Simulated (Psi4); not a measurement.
# ClF (chlorine monofluoride) at wB97M-V/cc-pVTZ

Aim: the energy change on altering one bond length of ClF (chlorine monofluoride) at wB97M-V/cc-pVTZ, from 2 runs. 

The results are computed with Psi4 1.11.

2 further runs of the same task are left out: 1 that didn't finish, 1 set aside as unsound or not needed.

**Measured values to compare with.**

NIST CCCBDB quotes, for the gas: dipole moment 0.88 D.

The runs below are set against these values where they give the same quantity.

## Step 1: Starting point

ClF has 2 atoms, charge 0, and is taken as a singlet. As SMILES, `FCl`. Geometry: relaxed at PBE0-D4/def2-TZVP.

Bond lengths: F1–Cl2 1.620 Å.

## Step 2: The energy at wB97M-V/cc-pVTZ

Input file input.dat:

```
memory 1600 mb

molecule {
  0 1
  F      0.00000000     0.00000000     0.05912953
  Cl     0.00000000     0.00000000     3.11986224
  units bohr
  symmetry c1
}

set reference rks
set puream true
set e_convergence 1e-09
set d_convergence 1e-08
set scf_type pk
set dft_radial_points 99
set dft_spherical_points 590

result, w = energy('wb97m-v/cc-pVTZ', return_wfn=True)
```

Started as:

```bash
$ psi4 -i input.dat -o output.dat -n 1
```

output.dat:

```text
[...]
  Running in c1 symmetry.
[...]
  Nuclear repulsion =   49.988030480453162
[...]
  Multiplicity = 1
[...]
  Nalpha       = 13
  Nbeta        = 13
[...]
    Number of basis functions: 64
[...]
   @RKS iter   1:  -559.94767855719533   -2.07149e-01   4.03701e-03 ADIIS/DIIS
[...]
   @RKS iter  10:  -559.96974330656951   -3.63798e-12   4.67866e-09 DIIS
[...]
    Orbital Energies [Eh]
    ---------------------
    Doubly Occupied:
       1A   -101.973573     2A    -24.952515     3A     -9.725405
       4A     -7.436110     5A     -7.419377     6A     -7.419377
       7A     -1.376578     8A     -0.955997     9A     -0.637330
      10A     -0.601077    11A     -0.601077    12A     -0.430165
      13A     -0.430165
[...]
  @RKS Final Energy:  -559.96974330656951
   => Energetics <=
    Nuclear Repulsion Energy =             49.9880304804531619
    One-Electron Energy =                -873.5226500771118481
    Two-Electron Energy =                 292.9807192626417418
    DFT Exchange-Correlation Energy =     -29.5256951988639926
    Empirical Dispersion Energy =           0.0000000000000000
    VV10 Nonlocal Energy =                  0.1098522263114792
    Total Energy =                       -559.9697433065695122
[...]
 Multipole Moments:
 ------------------------------------------------------------------------------------
     Multipole            Electronic (a.u.)      Nuclear  (a.u.)        Total (a.u.)
 ------------------------------------------------------------------------------------
 L = 1.  Multiply by 2.5417464519 to convert [e a0] to [Debye]
 Dipole X            :         -0.0000000            0.0000000           -0.0000000
 Dipole Y            :          0.0000000            0.0000000            0.0000000
 Dipole Z            :         -0.1039230            0.4680760            0.3641530
 Magnitude           :                                                    0.3641530
[...]
```

Run time: 23 s. Hardware: 1 thread of AMD EPYC 7R43 (Zen 3), shared host; peak memory 0.92 GiB.

## Step 3: The distorted shape, same level

Input file calc.dat:

```
memory 1600 mb

molecule {
  0 1
  F      0.000000     0.000000    -0.454640
  Cl     0.000000     0.000000     1.650960
  symmetry c1
}

set {
  basis cc-pVTZ
  puream true
  e_convergence 1e-09
  d_convergence 1e-08
  scf_type pk
  dft_radial_points 99
  dft_spherical_points 590
}

energy_value, wavefunction = energy("wb97m-v", return_wfn=True)
```

Started as:

```bash
$ psi4 -i calc.dat -o calc.out -n 1
```

calc.out:

```text
[...]
  Running in c1 symmetry.
[...]
  Nuclear repulsion =   38.451801497202702
[...]
  Multiplicity = 1
[...]
  Nalpha       = 13
  Nbeta        = 13
[...]
    Number of basis functions: 64
[...]
   @RKS iter   1:  -559.87379079462369   -5.32075e-01   4.68205e-03 ADIIS/DIIS
[...]
   @RKS iter  10:  -559.90814989518151   -1.77351e-11   7.40989e-09 DIIS
[...]
    Orbital Energies [Eh]
    ---------------------
    Doubly Occupied:
       1A   -102.001598     2A    -24.941937     3A     -9.750398
       4A     -7.461696     5A     -7.444506     6A     -7.444506
       7A     -1.286194     8A     -0.978918     9A     -0.557572
      10A     -0.538742    11A     -0.538742    12A     -0.471170
      13A     -0.471170
[...]
  @RKS Final Energy:  -559.90814989518151
   => Energetics <=
    Nuclear Repulsion Energy =             38.4518014972027018
    One-Electron Energy =                -850.5374227973206871
    Two-Electron Energy =                 281.4783415451530573
    DFT Exchange-Correlation Energy =     -29.4115609351908986
    Empirical Dispersion Energy =           0.0000000000000000
    VV10 Nonlocal Energy =                  0.1106907949742992
    Total Energy =                       -559.9081498951815092
[...]
 Multipole Moments:
 ------------------------------------------------------------------------------------
     Multipole            Electronic (a.u.)      Nuclear  (a.u.)        Total (a.u.)
 ------------------------------------------------------------------------------------
 L = 1.  Multiply by 2.5417464519 to convert [e a0] to [Debye]
 Dipole X            :          0.0000000            0.0000000            0.0000000
 Dipole Y            :          0.0000000            0.0000000            0.0000000
 Dipole Z            :          0.1243578            0.6085072            0.7328650
 Magnitude           :                                                    0.7328650
[...]
```

Wall time 24 s (1 thread of AMD EPYC 7R43 (Zen 3), shared host); peak memory 0.9 GiB.

## Step 4: Summary of results

Level: wB97M-V/cc-pVTZ.

| quantity | value |
| --- | --- |
| first shape: total energy | -559.96974 Eh |
| first shape: dipole moment | 0.93 D |
| first shape: HOMO energy | -11.71 eV |
| first shape: LUMO energy | -0.33 eV |
| first shape: HOMO–LUMO gap | 11.37 eV |
| distorted shape: total energy | -559.90815 Eh |
| distorted shape: dipole moment | 1.86 D |
| distorted shape: HOMO energy | -12.82 eV |
| distorted shape: LUMO energy | -4.30 eV |
| distorted shape: HOMO–LUMO gap | 8.52 eV |
| energy change with the F1–Cl2 bond stretched from 1.620 to 2.106 Å | 1.676 eV |

With the F1–Cl2 bond stretched from 1.620 to 2.106 Å the energy rises by 1.68 eV (39 kcal/mol). The first shape isn't relaxed at this level, so the change isn't measured from a minimum. The measured dipole moment is 0.88 D (NIST CCCBDB); the computed value is 0.05 D (5 %) too high.
